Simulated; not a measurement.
# Wurtzite BeO

All values below come from PBE0 form with 10 % exact exchange (plane waves, PAW).

Settings: plane-wave cutoff 460 eV, 12×12×6 k mesh (along the axes of the cell as run), Fermi–Dirac smearing 0.01 eV, scalar-relativistic PAW data made under PBE.

Cell (relaxed with PBEsol):

Space group P6₃mc (No. 186); a = 2.6928 Å, b = 2.6928 Å, c = 4.3728 Å, α = 90.00°, β = 90.00°, γ = 120.00°

| atom | site | symmetry | x | y | z |
|---|---|---|---|---|---|
| Be | 2b | 3m. | 0.6667 | 0.3333 | 0.4999 |
| O | 2b | 3m. | 0.3333 | 0.6667 | 0.3776 |

```yaml
band_gap: 8.72 eV (on the SCF k mesh) (direct)
```

Measured, for comparison: band gap 11.29 eV (zero-point renormalisation of 699 meV (computed, non-adiabatic AHC, without the lattice-expansion part) added back here; inputs from Miglio et al. (2020), arXiv:2011.12765). Computed (rounded) less measured: band gap -2.57 eV.

Note: cell and atoms aren't relaxed at this level (pressure 2.0 GPa).

Computing time: about 2.3 core-minutes (a rough figure).
